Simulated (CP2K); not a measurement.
# NH3 (ammonia): PBE/TZV2P-MOLOPT-PBE-GTH (core potential)

What is the energy change on altering one bond length of NH3 (ammonia) at PBE/TZV2P-MOLOPT-PBE-GTH (core potential)? 

Program for the calculation: CP2K 2026.2.

1 further run of the same task is left out (set aside as unsound or not needed).

**Measured values to compare with.**

NIST CCCBDB quotes, for the gas: dipole moment 1.47 D.

The results are compared with them further down.

### 1 Starting point

The species is NH3 (4 atoms), meant as a singlet with charge 0. As SMILES, `N`. The coordinates come from a PBE0-D4/def2-TZVP relaxation.

Bond lengths: N1–H2 1.013 Å, N1–H3 1.013 Å, N1–H4 1.013 Å. Angles: H2–N1–H3 107.1°, H2–N1–H4 107.1°, H3–N1–H4 107.1°.

### 2 A single-point energy at PBE/TZV2P-MOLOPT-PBE-GTH (core potential)

Contents of gas.inp:

```
&GLOBAL
  PROJECT_NAME gas
  RUN_TYPE ENERGY
  PRINT_LEVEL MEDIUM
&END GLOBAL

&FORCE_EVAL
  METHOD Quickstep
  &DFT
    BASIS_SET_FILE_NAME BASIS_MOLOPT_UZH
    POTENTIAL_FILE_NAME POTENTIAL_UZH
    CHARGE 0
    MULTIPLICITY 1
    &QS
      METHOD GPW
      EPS_DEFAULT 1.0E-10
    &END QS
    &MGRID
      CUTOFF 400
      REL_CUTOFF 50
      NGRIDS 4
    &END MGRID
    &POISSON
      PERIODIC NONE
      POISSON_SOLVER MULTIPOLE
    &END POISSON
    &SCF
      SCF_GUESS ATOMIC
      EPS_SCF 1.0E-06
      MAX_SCF 100
      ADDED_MOS 3
      &DIAGONALIZATION
        ALGORITHM STANDARD
      &END DIAGONALIZATION
      &MIXING
        METHOD DIRECT_P_MIXING
        ALPHA 0.4
      &END MIXING
    &END SCF
    &XC
      &XC_FUNCTIONAL PBE
      &END XC_FUNCTIONAL
    &END XC
    &PRINT
      &MOMENTS
        PERIODIC F
        REFERENCE COM
        MAX_MOMENT 1
      &END MOMENTS
      &MO ON
        ENERGIES T
        OCCUPATION_NUMBERS T
        NDIGITS 6
        &EACH
          QS_SCF 0
        &END EACH
        ADD_LAST NUMERIC
      &END MO
      &HIRSHFELD OFF
      &END HIRSHFELD
    &END PRINT
  &END DFT
  &SUBSYS
    &CELL
      ABC [angstrom] 8.4 7.7 8.5
      PERIODIC NONE
    &END CELL
    &COORD
      N      4.328595     4.073300     4.356940
      H      4.888975     3.522010     4.995190
      H      3.511025     3.521890     4.127100
      H      4.865425     4.178110     3.504810
    &END COORD
    &KIND N
      BASIS_SET TZV2P-MOLOPT-PBE-GTH-q5
      POTENTIAL GTH-PBE-q5
    &END KIND
    &KIND H
      BASIS_SET TZV2P-MOLOPT-PBE-GTH-q1
      POTENTIAL GTH-PBE-q1
    &END KIND
  &END SUBSYS
&END FORCE_EVAL
```

Run with:

```sh
$ OMP_NUM_THREADS=1 cp2k.psmp -i gas.inp -o gas.out
```

What it wrote:

```text
CP2K| version string:                                       CP2K version 2026.2
[...]
 GLOBAL| Method name                                                        CP2K
[...]
 GLOBAL| Run type                                                         ENERGY
[...]
 DFT| Spin restricted Kohn-Sham (RKS) calculation                            RKS
 DFT| Multiplicity                                                             1
[...]
 DFT| Charge                                                                   0
[...]
 FUNCTIONAL| PBE:
 QS| Method:                                                                 GPW
[...]
 QS| Density cutoff [a.u.]:                                                200.0
[...]
 QS| Relative density cutoff [a.u.]:                                        25.0
[...]
                             - Atoms:                                          4
[...]
                             - Spherical basis functions:                     71
[...]
 Number of electrons:                                                          8
[...]
     1 P_Mix/Diag. 0.40E+00    0.5     0.72332263       -11.4869813373 -1.15E+01
[...]
    11 DIIS/Diag.  0.12E-05    0.5     0.00000068       -11.7383057740 -2.55E-10
  *** SCF run converged in    11 steps ***
[...]
  Overlap energy of the core charge distribution:               0.00000028849367
  Self energy of the core charge distribution:                -29.06642059771573
  Core Hamiltonian energy:                                      8.88254017634380
  Hartree energy:                                              12.07024455909423
  Exchange-correlation energy:                                 -3.62467020017955
  Total energy:                                               -11.73830577396357
[...]
                     Mulliken Population Analysis
 #  Atom  Element  Kind  Atomic population                           Net charge
       1     N        1          5.052216                             -0.052216
       2     H        2          0.982513                              0.017487
       3     H        2          0.982566                              0.017434
       4     H        2          0.982704                              0.017296
 # Total charge                              8.000000                  0.000000
[...]
  Dipole moment [Debye]
    X=  0.3672627E+00 Y= -0.1314311E+01 Z= -0.5832933E+00  Total=      1.4840914
 ENERGY| Total FORCE_EVAL ( QS ) energy [hartree]            -11.738305773963571
[...]
```

Wall time 6.6 s (1 thread of Arm Neoverse V2, shared host); peak memory 0.52 GiB.

### 3 The distorted shape

Contents of job.inp:

```
&GLOBAL
  PROJECT_NAME job
  RUN_TYPE ENERGY
  PRINT_LEVEL MEDIUM
&END

&FORCE_EVAL
  METHOD QUICKSTEP
  &DFT
    BASIS_SET_FILE_NAME BASIS_MOLOPT_UZH
    POTENTIAL_FILE_NAME POTENTIAL_UZH
    &QS
      METHOD GPW
      EPS_DEFAULT 1.0E-10
    &END
    &MGRID
      CUTOFF 400
      REL_CUTOFF 50
      NGRIDS 4
    &END
    # cluster boundary conditions
    &POISSON
      PERIODIC NONE
      POISSON_SOLVER MULTIPOLE
    &END
    &SCF
      SCF_GUESS ATOMIC
      EPS_SCF 1.0E-06
      MAX_SCF 50
      &OT
        MINIMIZER DIIS
        PRECONDITIONER FULL_ALL
      &END
      &OUTER_SCF
        EPS_SCF 1.0E-06
        MAX_SCF 8
      &END
    &END
    &XC
      &XC_FUNCTIONAL PBE
      &END
    &END
    # extra output
    &PRINT
      &MOMENTS
        PERIODIC F
        REFERENCE COM
        MAX_MOMENT 1
      &END
      &MO_CUBES
        NLUMO 5
        NHOMO -1
        WRITE_CUBE F
      &END
      &HIRSHFELD OFF
      &END
    &END
  &END
  &SUBSYS
    &CELL
      ABC 8.6 7.7 8.9
      PERIODIC NONE
    &END
    &COORD
      N      4.306150     4.047095     4.769992
      H      4.866530     3.495805     5.408242
      H      3.488580     3.495685     4.540152
      H      5.111420     4.204315     3.491759
    &END
    &KIND N
      BASIS_SET TZV2P-MOLOPT-PBE-GTH-q5
      POTENTIAL GTH-PBE-q5
    &END
    &KIND H
      BASIS_SET TZV2P-MOLOPT-PBE-GTH-q1
      POTENTIAL GTH-PBE-q1
    &END
  &END
&END
```

Run with:

```sh
$ OMP_NUM_THREADS=1 cp2k.psmp -i job.inp -o job.out
```

What it wrote:

```text
CP2K| version string:                                       CP2K version 2026.2
[...]
 GLOBAL| Method name                                                        CP2K
[...]
 GLOBAL| Run type                                                         ENERGY
[...]
 DFT| Spin restricted Kohn-Sham (RKS) calculation                            RKS
 DFT| Multiplicity                                                             1
[...]
 DFT| Charge                                                                   0
[...]
 FUNCTIONAL| PBE:
 QS| Method:                                                                 GPW
[...]
 QS| Density cutoff [a.u.]:                                                200.0
[...]
 QS| Relative density cutoff [a.u.]:                                        25.0
[...]
                             - Atoms:                                          4
[...]
                             - Spherical basis functions:                     71
[...]
 Number of electrons:                                                          8
[...]
     1 OT DIIS     0.15E+00    0.5     0.14923080       -10.7702486216 -1.08E+01
[...]
    25 OT DIIS     0.15E+00    0.5     0.00000083       -11.6602410662 -2.28E-11
  *** SCF run converged in    25 steps ***
[...]
  Overlap energy of the core charge distribution:               0.00000019232138
  Self energy of the core charge distribution:                -29.06642059771573
  Core Hamiltonian energy:                                      8.51748624304008
  Hartree energy:                                              12.37259119103693
  Exchange-correlation energy:                                 -3.48389809488032
  Total energy:                                               -11.66024106619766
[...]
                     Mulliken Population Analysis
 #  Atom  Element  Kind  Atomic population                           Net charge
       1     N        1          5.211200                             -0.211200
       2     H        2          0.969674                              0.030326
       3     H        2          0.969591                              0.030409
       4     H        2          0.849536                              0.150464
 # Total charge                              8.000000                  0.000000
[...]
  Dipole moment [Debye]
    X=  0.2995052E+00 Y= -0.1276562E+01 Z= -0.4764442E+00  Total=      1.3951035
[...]
 WARNING : did not converge in ot_eigensolver
 number of iterations          299  exceeded maximum
 current gradient / target gradient   2.8410693727830359E-004  /    1.0000000000000001E-005
[...]
 HOMO - LUMO gap [eV] :    4.115958
 ENERGY| Total FORCE_EVAL ( QS ) energy [hartree]            -11.660241066197663
[...]
```

It took 15 s on 1 thread of Arm Neoverse V2, shared host; peak memory 0.52 GiB.

### 4 Summary of results

At PBE/TZV2P-MOLOPT-PBE-GTH (core potential):

```
                                                         quantity         value
                                        first shape: total energy  -11.73831 Eh
                                       first shape: dipole moment        1.48 D
                                         first shape: HOMO energy      -6.03 eV
                                         first shape: LUMO energy       0.87 eV
                                       first shape: HOMO–LUMO gap       6.90 eV
                                    distorted shape: total energy  -11.66024 Eh
                                   distorted shape: dipole moment        1.40 D
                                     distorted shape: HOMO energy      -6.07 eV
                                     distorted shape: LUMO energy      -1.96 eV
                                   distorted shape: HOMO–LUMO gap       4.12 eV
energy change with the N1–H4 bond stretched from 1.013 to 1.519 Å      2.124 eV
```

With the N1–H4 bond stretched from 1.013 to 1.519 Å the energy rises by 2.12 eV (49 kcal/mol). The first shape isn't relaxed at this level, so the change isn't measured from a minimum. The measured dipole moment is 1.47 D (NIST CCCBDB); the computed value is 0.01 D (1.0 %) too high.
